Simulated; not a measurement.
In r²SCAN in a plane-wave PAW code, ZnGeP₂ in the chalcopyrite structure (I-42d) relaxes to a = 5.447 Å, c = 10.731 Å. Ge has 4 nearest neighbours from 2.33 Å (tetrahedral); Zn has 4 nearest neighbours from 2.36 Å (tetrahedral); P has 4 nearest neighbours from 2.33 Å (tetrahedral). Against the elements it lies at -0.29 eV/atom, with no fitted shifts.

The Kohn–Sham gap is 1.43 eV (indirect). The valence maximum lies at Γ and the conduction minimum on the M–S line, 36 % of the way from M (4 equivalent valleys). HSE06 on the same cell gives 1.89 eV. Gap from r²SCAN with spin–orbit coupling: 1.42 eV. Electrons at the band edge weigh 0.27, 0.27, 0.95 mₑ (principal values). The hole mass is 0.12, 0.34, 0.34 mₑ (principal values).

The bulk modulus is 84.3 GPa. The relaxed-ion elastic constants in GPa are C11 = 136, C12 = 57.4, C13 = 59.5, C33 = 135, C44 = 71.2, C66 = 70.0. The elastic constants imply a Debye temperature near 443 K. Without the LO–TO term the highest mode at Γ lies at 11.80 THz. Bader charges are Ge +0.77, Zn +0.66, P -0.71 e.

Measured, for comparison: gap (eV) 2.05 [pseudodirect; temperature not stated; sources disagree; as given in Sergey N. Rashkeev, Sukit Limpijumnong, Walter R. L. Lambrecht, Physical review. B, Condensed matter (1999), arXiv:cond-mat/9809378] against 1.43 (1.42 with spin–orbit coupling); HSE06 1.89; a (Å) 5.463 [temperature not stated; as given in Sergey N. Rashkeev, Sukit Limpijumnong, Walter R. L. Lambrecht, Physical review. B, Condensed matter (1999), arXiv:cond-mat/9809378] against 5.447; c (Å) 10.740 [temperature not stated; as given in Sergey N. Rashkeev, Sukit Limpijumnong, Walter R. L. Lambrecht, Physical review. B, Condensed matter (1999), arXiv:cond-mat/9809378] against 10.731. The calculation is for a static lattice.

The r²SCAN relaxation kept the symmetry of its start; of distortions, only those at the zone centre were tested. The references are the lowest solids computed at this level, not always the standard phases. Scalar-relativistic: spin–orbit coupling is off unless named, which matters more the heavier the elements.

Potentials: the later of the program's two PAW sets.
